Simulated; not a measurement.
# C₄H₉Cl: one molecule under many settings, part 2 of 2

Gaussian basis; the settings change from run to run.

### Step 9. r2SCAN/cc-pVTZ

Options: a point charge of 0.50 e beside it, high accuracy, the search for lower states set to light.

Contents of in.yaml:

```yaml
crystal:
  periodic: [false, false, false]
  atoms:
    - {symbol: C, position_ang: [-0.899253, 1.691295, 0.354823]}
    - {symbol: C, position_ang: [0.150930, 0.601405, 0.450010]}
    - {symbol: C, position_ang: [-0.122257, -0.613152, -0.413953]}
    - {symbol: C, position_ang: [0.877153, -1.726070, -0.205289]}
    - {symbol: Cl, position_ang: [-0.118917, -0.145354, -2.157516]}
    - {symbol: H, position_ang: [-0.661570, 2.519732, 1.025009]}
    - {symbol: H, position_ang: [-0.964617, 2.085308, -0.660661]}
    - {symbol: H, position_ang: [-1.886895, 1.311612, 0.631198]}
    - {symbol: H, position_ang: [0.219132, 0.242027, 1.484092]}
    - {symbol: H, position_ang: [1.138886, 0.996986, 0.192600]}
    - {symbol: H, position_ang: [-1.137533, -0.975170, -0.235693]}
    - {symbol: H, position_ang: [0.843138, -2.059059, 0.836126]}
    - {symbol: H, position_ang: [1.889642, -1.379908, -0.423312]}
    - {symbol: H, position_ang: [0.658962, -2.578953, -0.848432]}
basis:
  gaussian: {orbitals: cc-pVTZ, point_charges: [{charge: 0.50, position_ang: [6.618, -0.573, -0.022]}]}
hamiltonian: {xc: {name: r2SCAN}}
accuracy: high
scf: {lower_state_search: light}
output: {forces: true}
```

Started as:

```
$ dft run in.yaml --threads 4 --pin off --events-out ev --progress --plain --max-ram 10444MiB
```

Standard output (excerpt; [...] marks lines left out):

```text
Functional definition: r2SCAN
  name "r2SCAN"
  cite "Furness, Kaplan, Ning, Perdew & Sun, J. Phys. Chem. Lett. 11, 8208 (2020) doi:10.1021/acs.jpclett.0c02405"
  cite "Furness, Kaplan, Ning, Perdew & Sun, J. Phys. Chem. Lett. 11, 9248 (2020) doi:10.1021/acs.jpclett.0c03077"
  parent r2scan
[...]
5101 factors; integrals over basis functions are off by at most 1.9e-8 eV
[...]
mean field -16816.61404720 eV, -617.9991675242 hartree, gradient 4.8e-8 eV, S^2 0.000000; 0 other end points of the search recorded, 0 dependent functions left out
[...]
reference -16816.61404815 eV, -617.9991675591 hartree; 25, 25 occupied and 255, 255 virtual orbitals, 5101 factors
Total energy: -16816.61404815 eV, -617.9991675591 hartree
Atom 0 at    -0.899253     1.691295     0.354823 Å, force    -0.103253     0.131411    -0.011668 eV/Å
[...]
Atom 4 at    -0.118917    -0.145354    -2.157516 Å, force     0.028906     0.093907    -0.365673 eV/Å
Atom 5 at    -0.661570     2.519732     1.025009 Å, force    -0.014150    -0.020902    -0.016171 eV/Å
Atom 6 at    -0.964617     2.085308    -0.660661 Å, force     0.001515    -0.010854     0.032317 eV/Å
Atom 7 at    -1.886895     1.311612     0.631198 Å, force     0.033839     0.005989    -0.007653 eV/Å
Atom 8 at     0.219132     0.242027     1.484092 Å, force    -0.008612    -0.007385     0.002812 eV/Å
Atom 9 at     1.138886     0.996986     0.192600 Å, force     0.016113     0.007457    -0.016047 eV/Å
Atom 10 at    -1.137533    -0.975170    -0.235693 Å, force     0.022518     0.000157     0.005266 eV/Å
Atom 11 at     0.843138    -2.059059     0.836126 Å, force    -0.007653     0.000993    -0.014713 eV/Å
Atom 12 at     1.889642    -1.379908    -0.423312 Å, force    -0.001639     0.019089    -0.016749 eV/Å
Atom 13 at     0.658962    -2.578953    -0.848432 Å, force     0.016524     0.018254     0.017364 eV/Å
Dipole moment:    -0.067857    -0.079634     0.433613 e Å
```

Run time: 19 s. Hardware: 4 threads of Intel Xeon Platinum 8488C, shared host; peak memory 2.4 GiB.

Largest force 0.379 eV/Å, dipole 2.14 D.

### Step 10. PBEsol/6-31++G**

This run has D4 dispersion.

Edit in.yaml of step 9 so:

```diff
@@ -18,6 +18,4 @@
 basis:
-  gaussian: {orbitals: cc-pVTZ, point_charges: [{charge: 0.50, position_ang: [6.618, -0.573, -0.022]}]}
-hamiltonian: {xc: {name: r2SCAN}}
-accuracy: high
-scf: {lower_state_search: light}
+  gaussian: {orbitals: "6-31++G**"}
+hamiltonian: {xc: {name: PBEsol}, dispersion: d4}
 output: {forces: true}
```

The command is unchanged.

Standard output (excerpt; [...] marks lines left out):

```text
Functional definition: PBEsol
  name "PBEsol"
  cite "Perdew et al., Phys. Rev. Lett. 100, 136406 (2008) doi:10.1103/PhysRevLett.100.136406"
  cite "Perdew, Burke & Ernzerhof, Phys. Rev. Lett. 77, 3865 (1996) doi:10.1103/PhysRevLett.77.3865"
  parent pbesol
[...]
1580 factors; their error is unknown
[...]
mean field -16768.95783463 eV, -616.2478340147 hartree, gradient 1.0e-5 eV, S^2 0.000000; 0 other end points of the search recorded, 0 dependent functions left out
[...]
reference -16768.95792320 eV, -616.2478372696 hartree; 25, 25 occupied and 128, 128 virtual orbitals, 1580 factors
Total energy: -16769.05343369 eV, -616.2513472155 hartree
Atom 0 at    -0.899253     1.691295     0.354823 Å, force     0.168196    -0.157314     0.060216 eV/Å
Atom 1 at     0.150930     0.601405     0.450010 Å, force    -0.260274     0.015226    -0.155438 eV/Å
[...]
Atom 4 at    -0.118917    -0.145354    -2.157516 Å, force    -0.006088     0.115539    -0.385664 eV/Å
Atom 5 at    -0.661570     2.519732     1.025009 Å, force     0.077626     0.332410     0.251246 eV/Å
Atom 6 at    -0.964617     2.085308    -0.660661 Å, force    -0.026882     0.161598    -0.419208 eV/Å
Atom 7 at    -1.886895     1.311612     0.631198 Å, force    -0.390375    -0.140156     0.104472 eV/Å
Atom 8 at     0.219132     0.242027     1.484092 Å, force     0.032382    -0.153530     0.404101 eV/Å
Atom 9 at     1.138886     0.996986     0.192600 Å, force     0.416074     0.150961    -0.103700 eV/Å
Atom 10 at    -1.137533    -0.975170    -0.235693 Å, force    -0.454987    -0.156192     0.103626 eV/Å
Atom 11 at     0.843138    -2.059059     0.836126 Å, force    -0.008939    -0.136003     0.401542 eV/Å
Atom 12 at     1.889642    -1.379908    -0.423312 Å, force     0.411076     0.136120    -0.086049 eV/Å
Atom 13 at     0.658962    -2.578953    -0.848432 Å, force    -0.072787    -0.353621    -0.248706 eV/Å
Dipole moment:     0.020189    -0.091841     0.452566 e Å
```

It took 1.6 s on 4 threads of Intel Xeon Platinum 8488C, shared host.

Largest force 0.492 eV/Å, dipole 2.22 D.

### Step 11. The runs in one table

| level | charge | multiplicity | geometry | functions | energy (eV) | time |
| --- | --- | --- | --- | --- | --- | --- |
| B3LYP/6-31G | 0 | 1 | relaxed | 67 | -16817.144 | 0.95 s |
| rPW86-PBE/def2-SVP | 0 | 1 | scaled | 119 | -16830.492 | 2.3 s |
| SVWN5/cc-pVTZ-DK | 0 | 1 | relaxed | 280 | -16778.776 | 2.4 s |
| B97M-V/def2-mTZVPP | 0 | 3 | relaxed | 148 | -16809.557 | 31 s |
| HF/ANO-RCC-VTZP | 0 | 1 | relaxed | 280 | -16810.555 | 8.5 s |
| PBE0-DH/def2-mTZVP | 0 | 1 | relaxed | 125 | -16809.077 | 2.1 s |
| BLYP/6-31G* | -1 | 2 | relaxed | 97 | -16811.061 | 2.5 s |
| r2SCAN/cc-pVTZ | 0 | 1 | relaxed, point charge | 280 | -16816.614 | 19 s |
| PBEsol/6-31++G** | 0 | 1 | relaxed | 153 | -16769.053 | 1.6 s |

### Step 12. What came out

This closing draws on all 2 parts.

| quantity | value |
| --- | --- |
| runs | 9 |
| quickest | B3LYP/6-31G, 0.95 s |
| slowest | B97M-V/def2-mTZVPP, 31 s |
| spread of total energies, same state and geometry | 48.1 eV |
| dipole, same state and geometry | 2.09 to 2.41 D |

B97M-V/def2-mTZVPP took 32 times as long as B3LYP/6-31G. The jobs differ in tasks and options as well as level. The totals spread over 48 eV; they can't be compared across methods or bases. Some of these runs are scalar-relativistic and others not, which shifts the totals of all-electron atoms past neon by several eV an atom and more; core potentials, where a basis has them, take the core out of the total altogether. At the PBE0-D4/def2-TZVP geometry and in the same state, the sound runs without point charges leave forces up to 2.06 eV/Å (B3LYP/6-31G), against 2.7 eV/Å where the atoms were moved. At that geometry and state the dipole changes by 15 % between the lowest and highest value.
